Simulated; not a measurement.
# BSO (quartet): wB97M-V, B2PLYP, PBE-QIDH, RPA-PBE over vertical spin and charge gaps and displaced geometries, cc-pVDZ

How well do these functionals follow the top wave-function level for BSO (quartet) over vertical spin and charge gaps and displaced geometries?

Program: an electronic-structure code, Gaussian basis. Level of theory: cc-pVDZ, all electrons in the functionals, frozen cores in the correlation of double hybrids and RPA. These are calculated values, not measurements.

The runs, in order: wB97M-V, B2PLYP, PBE-QIDH, RPA-PBE, at charge 0, quartet; charge 0, doublet; charge 0, sextet; charge 1, triplet; charge 1, quintet; displaced geometry v1; displaced geometry v2 (not every functional at every point).

41 further runs of the same task are left out: 15 for a known fault of the program, 13 that didn't finish, 13 set aside as unsound or not needed.

## Step 1: The geometry

The geometry is a PBE0/def2-TZVP stationary point (not a proven minimum).

3 atoms, charge 0, spin multiplicity 4.

Atoms are counted from 1 here; the program's logs count them from 0.

Bond lengths: B1–S2 1.760 Å, S2–O3 1.511 Å. Angles: B1–S2–O3 112.3°.

No dispersion term is added; wB97M-V holds VV10 nonlocal correlation.

The geometry shown and the zero of energy belong to the point charge 0, quartet. The yardstick, UCCSD(T), and other wave-function levels (R restricted, U unrestricted, valence and pair active spaces) come from earlier runs.

## Step 2: wB97M-V, charge 0, quartet

in.yaml

```yaml
crystal:
  periodic: [false, false, false]
  atoms:
    - {symbol: B, position_ang: [0.000000, -0.588771, 1.527430]}
    - {symbol: S, position_ang: [0.000000, 0.408039, 0.077250]}
    - {symbol: O, position_ang: [0.000000, -0.419926, -1.186924]}
basis:
  gaussian: {orbitals: cc-pVDZ}
magnetization: {spin_polarized: true, initial_magnetization: 3}
hamiltonian: {xc: {name: wB97M-V}}
output: {forces: true, orbitals: {seedname: orbitals}}
```

On the command line:

```
> dft run in.yaml --threads 1 --pin off --events-out ev --progress --plain --max-ram 2393MiB
```

What it wrote (excerpt; [...] marks lines left out):

```text
Functional definition: wB97M-V
  name "wB97M-V"
  cite "Mardirossian & Head-Gordon, J. Chem. Phys. 144, 214110 (2016) doi:10.1063/1.4952647"
  cite "Becke, J. Chem. Phys. 107, 8554 (1997) doi:10.1063/1.475007"
  cite "Vydrov & Van Voorhis, J. Chem. Phys. 133, 244103 (2010) doi:10.1063/1.3521275"
  # Of w^i u^j: cxij and so on, Table III.
[...]
  gx(w, u) = 1 - cx + cx01*u + cx10*w
  gss(w, u) = css00 + css04*u^4 + css10*w + css20*w^2 + css43*w^4*u^3
  gos(w, u) = cos00 + cos10*w + (cos20 + cos21*u)*w^2 + (cos60 + cos61*u)*w^6
[...]
      + integral(e_c_pw_mod_opposite_spin*gos(b97_w_opposite, b97_u_opposite)) + vv10(b, c)
453 factors; integrals over basis functions are off by at most 1.0e-3 eV
122 factors; integrals over basis functions are off by at most 1.0e-5 eV
[...]
mean field -13551.30643975 eV, -498.0013262555 hartree, gradient 2.4e-5 eV, S^2 3.763945; 2 other end points of the search recorded, 0 dependent functions left out
[...]
reference -13551.30646545 eV, -498.0013271999 hartree; 16, 13 occupied and 30, 33 virtual orbitals, 453 factors
Total energy: -13551.30646545 eV, -498.0013271999 hartree
Atom 0 at     0.000000    -0.588771     1.527430 Å, force     0.000000    -0.328193     0.304814 eV/Å
Atom 1 at     0.000000     0.408039     0.077250 Å, force     0.000000     1.520207     1.307353 eV/Å
Atom 2 at     0.000000    -0.419926    -1.186924 Å, force    -0.000000    -1.192014    -1.612167 eV/Å
Dipole moment:     0.000000     0.174135     0.255159 e Å
```

Run time: 16 s. Hardware: 1 thread of Intel Xeon at 2.50GHz, shared host.

From the report: ⟨S²⟩ of the determinant 3.764 (pure quartet: 3.75).

## Step 3: wB97M-V, charge 0, doublet

Changes to in.yaml since step 2:

```diff
@@ -8,3 +8,3 @@
   gaussian: {orbitals: cc-pVDZ}
-magnetization: {spin_polarized: true, initial_magnetization: 3}
+magnetization: {spin_polarized: true, initial_magnetization: 1}
 hamiltonian: {xc: {name: wB97M-V}}
```

Same command.

What it wrote (excerpt; [...] marks lines left out):

```text
Functional definition: wB97M-V
  name "wB97M-V"
  cite "Mardirossian & Head-Gordon, J. Chem. Phys. 144, 214110 (2016) doi:10.1063/1.4952647"
  cite "Becke, J. Chem. Phys. 107, 8554 (1997) doi:10.1063/1.475007"
  cite "Vydrov & Van Voorhis, J. Chem. Phys. 133, 244103 (2010) doi:10.1063/1.3521275"
  # Of w^i u^j: cxij and so on, Table III.
[...]
  gx(w, u) = 1 - cx + cx01*u + cx10*w
  gss(w, u) = css00 + css04*u^4 + css10*w + css20*w^2 + css43*w^4*u^3
  gos(w, u) = cos00 + cos10*w + (cos20 + cos21*u)*w^2 + (cos60 + cos61*u)*w^6
[...]
      + integral(e_c_pw_mod_opposite_spin*gos(b97_w_opposite, b97_u_opposite)) + vv10(b, c)
453 factors; integrals over basis functions are off by at most 1.0e-3 eV
122 factors; integrals over basis functions are off by at most 1.0e-5 eV
[...]
mean field -13552.05261744 eV, -498.0287477798 hartree, gradient 1.3e-8 eV, S^2 0.757409; 4 other end points of the search recorded, 0 dependent functions left out
[...]
reference -13552.05264346 eV, -498.0287487360 hartree; 15, 14 occupied and 31, 32 virtual orbitals, 453 factors
Total energy: -13552.05264346 eV, -498.0287487360 hartree
Atom 0 at     0.000000    -0.588771     1.527430 Å, force     0.000000    -1.833956     2.117233 eV/Å
Atom 1 at     0.000000     0.408039     0.077250 Å, force     0.000000     3.492984    -0.247330 eV/Å
Atom 2 at     0.000000    -0.419926    -1.186924 Å, force    -0.000000    -1.659028    -1.869903 eV/Å
Dipole moment:     0.000000     0.294523    -0.033696 e Å
```

Wall time 46 s (1 thread of Intel Xeon at 2.50GHz, shared host).

From the report: ⟨S²⟩ of the determinant 0.757 (pure doublet: 0.75).

From charge 0, quartet: -17.2 kcal/mol.

## Step 4: wB97M-V, charge 0, sextet

Changes to in.yaml since step 3:

```diff
@@ -8,3 +8,3 @@
   gaussian: {orbitals: cc-pVDZ}
-magnetization: {spin_polarized: true, initial_magnetization: 1}
+magnetization: {spin_polarized: true, initial_magnetization: 5}
 hamiltonian: {xc: {name: wB97M-V}}
```

Same command.

What it wrote (excerpt; [...] marks lines left out):

```text
Functional definition: wB97M-V
  name "wB97M-V"
  cite "Mardirossian & Head-Gordon, J. Chem. Phys. 144, 214110 (2016) doi:10.1063/1.4952647"
  cite "Becke, J. Chem. Phys. 107, 8554 (1997) doi:10.1063/1.475007"
  cite "Vydrov & Van Voorhis, J. Chem. Phys. 133, 244103 (2010) doi:10.1063/1.3521275"
  # Of w^i u^j: cxij and so on, Table III.
[...]
  gx(w, u) = 1 - cx + cx01*u + cx10*w
  gss(w, u) = css00 + css04*u^4 + css10*w + css20*w^2 + css43*w^4*u^3
  gos(w, u) = cos00 + cos10*w + (cos20 + cos21*u)*w^2 + (cos60 + cos61*u)*w^6
[...]
      + integral(e_c_pw_mod_opposite_spin*gos(b97_w_opposite, b97_u_opposite)) + vv10(b, c)
454 factors; integrals over basis functions are off by at most 1.0e-3 eV
122 factors; integrals over basis functions are off by at most 1.0e-5 eV
[...]
mean field -13547.38042669 eV, -497.8570479367 hartree, gradient 3.3e-5 eV, S^2 8.758623; 0 other end points of the search recorded, 0 dependent functions left out
[...]
reference -13547.38045160 eV, -497.8570488519 hartree; 17, 12 occupied and 29, 34 virtual orbitals, 454 factors
Total energy: -13547.38045160 eV, -497.8570488519 hartree
Atom 0 at     0.000000    -0.588771     1.527430 Å, force     0.000000    -1.338054     1.876450 eV/Å
Atom 1 at     0.000000     0.408039     0.077250 Å, force     0.000000     2.886989     0.404036 eV/Å
Atom 2 at     0.000000    -0.419926    -1.186924 Å, force    -0.000000    -1.548935    -2.280486 eV/Å
Dipole moment:     0.000000     0.359999    -0.326638 e Å
```

Wall time 15 s (1 thread of Intel Xeon at 2.50GHz, shared host).

From the report: ⟨S²⟩ of the determinant 8.759 (pure sextet: 8.75).

From charge 0, quartet: +90.5 kcal/mol.

## Step 5: wB97M-V, charge 1, triplet

Changes to in.yaml since step 4:

```diff
@@ -8,3 +8,4 @@
   gaussian: {orbitals: cc-pVDZ}
-magnetization: {spin_polarized: true, initial_magnetization: 5}
+total_charge: 1
+magnetization: {spin_polarized: true, initial_magnetization: 2}
 hamiltonian: {xc: {name: wB97M-V}}
```

The command is unchanged.

What it wrote (excerpt; [...] marks lines left out):

```text
Functional definition: wB97M-V
  name "wB97M-V"
  cite "Mardirossian & Head-Gordon, J. Chem. Phys. 144, 214110 (2016) doi:10.1063/1.4952647"
  cite "Becke, J. Chem. Phys. 107, 8554 (1997) doi:10.1063/1.475007"
  cite "Vydrov & Van Voorhis, J. Chem. Phys. 133, 244103 (2010) doi:10.1063/1.3521275"
  # Of w^i u^j: cxij and so on, Table III.
[...]
  gx(w, u) = 1 - cx + cx01*u + cx10*w
  gss(w, u) = css00 + css04*u^4 + css10*w + css20*w^2 + css43*w^4*u^3
  gos(w, u) = cos00 + cos10*w + (cos20 + cos21*u)*w^2 + (cos60 + cos61*u)*w^6
[...]
      + integral(e_c_pw_mod_opposite_spin*gos(b97_w_opposite, b97_u_opposite)) + vv10(b, c)
453 factors; integrals over basis functions are off by at most 1.0e-3 eV
122 factors; integrals over basis functions are off by at most 1.0e-5 eV
[...]
mean field -13542.72378685 eV, -497.6859195788 hartree, gradient 6.0e-5 eV, S^2 2.018666; 1 other end points of the search recorded, 0 dependent functions left out
[...]
reference -13542.72381344 eV, -497.6859205561 hartree; 15, 13 occupied and 31, 33 virtual orbitals, 453 factors
Total energy: -13542.72381344 eV, -497.6859205561 hartree
Atom 0 at     0.000000    -0.588771     1.527430 Å, force     0.000000    -1.521063     1.455863 eV/Å
Atom 1 at     0.000000     0.408039     0.077250 Å, force     0.000000     2.237719    -1.273007 eV/Å
Atom 2 at     0.000000    -0.419926    -1.186924 Å, force    -0.000000    -0.716656    -0.182856 eV/Å
Dipole moment:     0.000000    -0.087513     0.949273 e Å
```

Wall time 13 s (1 thread of Intel Xeon at 2.50GHz, shared host).

From the report: ⟨S²⟩ of the determinant 2.019 (pure triplet: 2.00).

From charge 0, quartet: +197.9 kcal/mol.

## Step 6: wB97M-V, charge 1, quintet

Changes to in.yaml since step 5:

```diff
@@ -9,4 +9,4 @@
 total_charge: 1
-magnetization: {spin_polarized: true, initial_magnetization: 2}
+magnetization: {spin_polarized: true, initial_magnetization: 4}
 hamiltonian: {xc: {name: wB97M-V}}
-output: {forces: true, orbitals: {seedname: orbitals}}
+output: {orbitals: {seedname: orbitals}}
```

The command is unchanged.

What it wrote (excerpt; [...] marks lines left out):

```text
Functional definition: wB97M-V
  name "wB97M-V"
  cite "Mardirossian & Head-Gordon, J. Chem. Phys. 144, 214110 (2016) doi:10.1063/1.4952647"
  cite "Becke, J. Chem. Phys. 107, 8554 (1997) doi:10.1063/1.475007"
  cite "Vydrov & Van Voorhis, J. Chem. Phys. 133, 244103 (2010) doi:10.1063/1.3521275"
  # Of w^i u^j: cxij and so on, Table III.
[...]
  gx(w, u) = 1 - cx + cx01*u + cx10*w
  gss(w, u) = css00 + css04*u^4 + css10*w + css20*w^2 + css43*w^4*u^3
  gos(w, u) = cos00 + cos10*w + (cos20 + cos21*u)*w^2 + (cos60 + cos61*u)*w^6
[...]
      + integral(e_c_pw_mod_opposite_spin*gos(b97_w_opposite, b97_u_opposite)) + vv10(b, c)
453 factors; integrals over basis functions are off by at most 1.0e-3 eV
122 factors; integrals over basis functions are off by at most 1.0e-5 eV
[...]
mean field -13540.61264288 eV, -497.6083364690 hartree, gradient 6.3e-5 eV, S^2 6.012254; 0 other end points of the search recorded, 0 dependent functions left out
reference -13540.61266942 eV, -497.6083374442 hartree; 16, 12 occupied and 30, 34 virtual orbitals, 453 factors
Total energy: -13540.61266942 eV, -497.6083374442 hartree
```

Wall time 14 s (1 thread of Intel Xeon at 2.50GHz, shared host).

From the report: ⟨S²⟩ of the determinant 6.012 (pure quintet: 6.00).

From charge 0, quartet: +246.6 kcal/mol.

## Step 7: wB97M-V, displaced geometry v1

in.yaml

```yaml
crystal:
  periodic: [false, false, false]
  atoms:
    - {symbol: B, position_ang: [-0.012354, -0.591710, 1.548115]}
    - {symbol: S, position_ang: [-0.013187, 0.388957, 0.086782]}
    - {symbol: O, position_ang: [0.034777, -0.379698, -1.220005]}
basis:
  gaussian: {orbitals: cc-pVDZ}
magnetization: {spin_polarized: true, initial_magnetization: 3}
hamiltonian: {xc: {name: wB97M-V}}
output: {orbitals: {seedname: orbitals}}
```

Launched as before.

What it wrote (excerpt; [...] marks lines left out):

```text
Functional definition: wB97M-V
  name "wB97M-V"
  cite "Mardirossian & Head-Gordon, J. Chem. Phys. 144, 214110 (2016) doi:10.1063/1.4952647"
  cite "Becke, J. Chem. Phys. 107, 8554 (1997) doi:10.1063/1.475007"
  cite "Vydrov & Van Voorhis, J. Chem. Phys. 133, 244103 (2010) doi:10.1063/1.3521275"
  # Of w^i u^j: cxij and so on, Table III.
[...]
  gx(w, u) = 1 - cx + cx01*u + cx10*w
  gss(w, u) = css00 + css04*u^4 + css10*w + css20*w^2 + css43*w^4*u^3
  gos(w, u) = cos00 + cos10*w + (cos20 + cos21*u)*w^2 + (cos60 + cos61*u)*w^6
[...]
      + integral(e_c_pw_mod_opposite_spin*gos(b97_w_opposite, b97_u_opposite)) + vv10(b, c)
453 factors; integrals over basis functions are off by at most 1.0e-3 eV
122 factors; integrals over basis functions are off by at most 8.8e-6 eV
[...]
mean field -13551.29458320 eV, -498.0008905350 hartree, gradient 2.6e-5 eV, S^2 3.764846; 1 other end points of the search recorded, 0 dependent functions left out
reference -13551.29460890 eV, -498.0008914798 hartree; 16, 13 occupied and 30, 33 virtual orbitals, 453 factors
Total energy: -13551.29460890 eV, -498.0008914798 hartree
```

Wall time 14 s (1 thread of Intel Xeon at 2.50GHz, shared host).

From the report: ⟨S²⟩ of the determinant 3.765 (pure quartet: 3.75).

From charge 0, quartet: +0.3 kcal/mol.

## Step 8: wB97M-V, displaced geometry v2

in.yaml

```yaml
crystal:
  periodic: [false, false, false]
  atoms:
    - {symbol: B, position_ang: [0.113778, -0.586796, 1.520188]}
    - {symbol: S, position_ang: [-0.051097, 0.418388, 0.081602]}
    - {symbol: O, position_ang: [0.025524, -0.442001, -1.190752]}
basis:
  gaussian: {orbitals: cc-pVDZ}
magnetization: {spin_polarized: true, initial_magnetization: 3}
hamiltonian: {xc: {name: wB97M-V}}
output: {forces: true, orbitals: {seedname: orbitals}}
```

Launched as before.

What it wrote (excerpt; [...] marks lines left out):

```text
Functional definition: wB97M-V
  name "wB97M-V"
  cite "Mardirossian & Head-Gordon, J. Chem. Phys. 144, 214110 (2016) doi:10.1063/1.4952647"
  cite "Becke, J. Chem. Phys. 107, 8554 (1997) doi:10.1063/1.475007"
  cite "Vydrov & Van Voorhis, J. Chem. Phys. 133, 244103 (2010) doi:10.1063/1.3521275"
  # Of w^i u^j: cxij and so on, Table III.
[...]
  gx(w, u) = 1 - cx + cx01*u + cx10*w
  gss(w, u) = css00 + css04*u^4 + css10*w + css20*w^2 + css43*w^4*u^3
  gos(w, u) = cos00 + cos10*w + (cos20 + cos21*u)*w^2 + (cos60 + cos61*u)*w^6
[...]
      + integral(e_c_pw_mod_opposite_spin*gos(b97_w_opposite, b97_u_opposite)) + vv10(b, c)
453 factors; integrals over basis functions are off by at most 1.0e-3 eV
123 factors; integrals over basis functions are off by at most 9.7e-6 eV
[...]
mean field -13551.35065838 eV, -498.0029512601 hartree, gradient 2.6e-5 eV, S^2 3.764876; 2 other end points of the search recorded, 0 dependent functions left out
[...]
reference -13551.35068414 eV, -498.0029522067 hartree; 16, 13 occupied and 30, 33 virtual orbitals, 453 factors
Total energy: -13551.35068414 eV, -498.0029522067 hartree
Atom 0 at     0.113778    -0.586796     1.520188 Å, force     0.023893    -0.152913     0.172699 eV/Å
Atom 1 at    -0.051097     0.418388     0.081602 Å, force    -0.078850     0.754439     0.662935 eV/Å
Atom 2 at     0.025524    -0.442001    -1.190752 Å, force     0.054957    -0.601526    -0.835634 eV/Å
Dipole moment:    -0.014987     0.171916     0.266768 e Å
```

Wall time 14 s (1 thread of Intel Xeon at 2.50GHz, shared host).

From the report: ⟨S²⟩ of the determinant 3.765 (pure quartet: 3.75).

From charge 0, quartet: -1.0 kcal/mol.

## Step 9: B2PLYP, charge 0, quartet

in.yaml

```yaml
crystal:
  periodic: [false, false, false]
  atoms:
    - {symbol: B, position_ang: [0.000000, -0.588771, 1.527430]}
    - {symbol: S, position_ang: [0.000000, 0.408039, 0.077250]}
    - {symbol: O, position_ang: [0.000000, -0.419926, -1.186924]}
basis:
  gaussian: {orbitals: cc-pVDZ}
magnetization: {spin_polarized: true, initial_magnetization: 3}
hamiltonian: {xc: {name: B2PLYP}}
correlation: {electrons: outside_noble_gas}
```

Launched as before.

What it wrote (excerpt; [...] marks lines left out):

```text
Functional definition: B2PLYP
  name "B2PLYP"
  cite "Grimme, J. Chem. Phys. 124, 034108 (2006) doi:10.1063/1.2148954"
  cite "Becke, Phys. Rev. A 38, 3098 (1988) doi:10.1103/PhysRevA.38.3098"
  cite "Lee, Yang & Parr, Phys. Rev. B 37, 785 (1988) doi:10.1103/PhysRevB.37.785"
[...]
453 factors; integrals over basis functions are off by at most 1.0e-3 eV
[...]
mean field -13543.42349419 eV, -497.7116333494 hartree, gradient 6.4e-6 eV, S^2 3.772012; 4 other end points of the search recorded, 0 dependent functions left out
7 core orbitals not correlated: weight in the atoms' cores, before any rotation towards them, 1.000 or more for the frozen orbitals, at most 0.000 for the correlated occupied ones
reference -13543.42360432 eV, -497.7116373966 hartree; 9, 6 occupied and 30, 33 virtual orbitals, 453 factors
second order -11.40801142 eV of doubles, -0.00000000 eV of singles
Total energy: -13546.50376740 eV, -497.8248313021 hartree
```

Run time: 9.5 s. Hardware: 1 thread of Intel Xeon at 2.50GHz, shared host.

From the report: ⟨S²⟩ of the determinant 3.772 (pure quartet: 3.75).

## Step 10: B2PLYP, charge 0, doublet

Changes to in.yaml since step 9:

```diff
@@ -8,3 +8,3 @@
   gaussian: {orbitals: cc-pVDZ}
-magnetization: {spin_polarized: true, initial_magnetization: 3}
+magnetization: {spin_polarized: true, initial_magnetization: 1}
 hamiltonian: {xc: {name: B2PLYP}}
```

Same command.

What it wrote (excerpt; [...] marks lines left out):

```text
Functional definition: B2PLYP
  name "B2PLYP"
  cite "Grimme, J. Chem. Phys. 124, 034108 (2006) doi:10.1063/1.2148954"
  cite "Becke, Phys. Rev. A 38, 3098 (1988) doi:10.1103/PhysRevA.38.3098"
  cite "Lee, Yang & Parr, Phys. Rev. B 37, 785 (1988) doi:10.1103/PhysRevB.37.785"
[...]
453 factors; integrals over basis functions are off by at most 1.0e-3 eV
[...]
mean field -13543.93102762 eV, -497.7302848589 hartree, gradient 1.8e-6 eV, S^2 1.188576; 11 other end points of the search recorded, 0 dependent functions left out
7 core orbitals not correlated: weight in the atoms' cores, before any rotation towards them, 1.000 or more for the frozen orbitals, at most 0.000 for the correlated occupied ones
reference -13543.93113812 eV, -497.7302889196 hartree; 8, 7 occupied and 31, 32 virtual orbitals, 453 factors
second order -11.52543082 eV of doubles, -0.00000000 eV of singles
Total energy: -13547.04300444 eV, -497.8446478977 hartree
```

Run time: 35 s. Hardware: 1 thread of Intel Xeon at 2.50GHz, shared host.

From the report: ⟨S²⟩ of the determinant 1.189 (pure doublet: 0.75).

From charge 0, quartet: -12.4 kcal/mol.

## Step 11: B2PLYP, charge 0, sextet

Changes to in.yaml since step 10:

```diff
@@ -8,3 +8,3 @@
   gaussian: {orbitals: cc-pVDZ}
-magnetization: {spin_polarized: true, initial_magnetization: 1}
+magnetization: {spin_polarized: true, initial_magnetization: 5}
 hamiltonian: {xc: {name: B2PLYP}}
```

Same command.

What it wrote (excerpt; [...] marks lines left out):

```text
Functional definition: B2PLYP
  name "B2PLYP"
  cite "Grimme, J. Chem. Phys. 124, 034108 (2006) doi:10.1063/1.2148954"
  cite "Becke, Phys. Rev. A 38, 3098 (1988) doi:10.1103/PhysRevA.38.3098"
  cite "Lee, Yang & Parr, Phys. Rev. B 37, 785 (1988) doi:10.1103/PhysRevB.37.785"
[...]
454 factors; integrals over basis functions are off by at most 1.0e-3 eV
[...]
mean field -13539.77613410 eV, -497.5775953383 hartree, gradient 6.5e-6 eV, S^2 8.768793; 0 other end points of the search recorded, 0 dependent functions left out
7 core orbitals not correlated: weight in the atoms' cores, before any rotation towards them, 1.000 or more for the frozen orbitals, at most 0.000 for the correlated occupied ones
reference -13539.77624672 eV, -497.5775994770 hartree; 10, 5 occupied and 29, 34 virtual orbitals, 454 factors
second order -10.77289078 eV of doubles, -0.00000000 eV of singles
Total energy: -13542.68492723 eV, -497.6844915141 hartree
```

It took 5.5 s on 1 thread of Intel Xeon at 2.50GHz, shared host.

From the report: ⟨S²⟩ of the determinant 8.769 (pure sextet: 8.75).

From charge 0, quartet: +88.1 kcal/mol.

## Step 12: B2PLYP, charge 1, triplet

Changes to in.yaml since step 11:

```diff
@@ -8,3 +8,4 @@
   gaussian: {orbitals: cc-pVDZ}
-magnetization: {spin_polarized: true, initial_magnetization: 5}
+total_charge: 1
+magnetization: {spin_polarized: true, initial_magnetization: 2}
 hamiltonian: {xc: {name: B2PLYP}}
```

Launched as before.

What it wrote (excerpt; [...] marks lines left out):

```text
Functional definition: B2PLYP
  name "B2PLYP"
  cite "Grimme, J. Chem. Phys. 124, 034108 (2006) doi:10.1063/1.2148954"
  cite "Becke, Phys. Rev. A 38, 3098 (1988) doi:10.1103/PhysRevA.38.3098"
  cite "Lee, Yang & Parr, Phys. Rev. B 37, 785 (1988) doi:10.1103/PhysRevB.37.785"
[...]
453 factors; integrals over basis functions are off by at most 1.0e-3 eV
[...]
mean field -13534.84824012 eV, -497.3964985748 hartree, gradient 3.5e-6 eV, S^2 2.037974; 3 other end points of the search recorded, 0 dependent functions left out
7 core orbitals not correlated: weight in the atoms' cores, before any rotation towards them, 1.000 or more for the frozen orbitals, at most 0.000 for the correlated occupied ones
reference -13534.84835069 eV, -497.3965026383 hartree; 8, 6 occupied and 31, 33 virtual orbitals, 453 factors
second order -11.47620995 eV of doubles, -0.00000000 eV of singles
Total energy: -13537.94692738 eV, -497.5103732312 hartree
```

Wall time 8.5 s (1 thread of Intel Xeon at 2.50GHz, shared host).

From the report: ⟨S²⟩ of the determinant 2.038 (pure triplet: 2.00).

From charge 0, quartet: +197.3 kcal/mol.

[end of part 1 of 2]
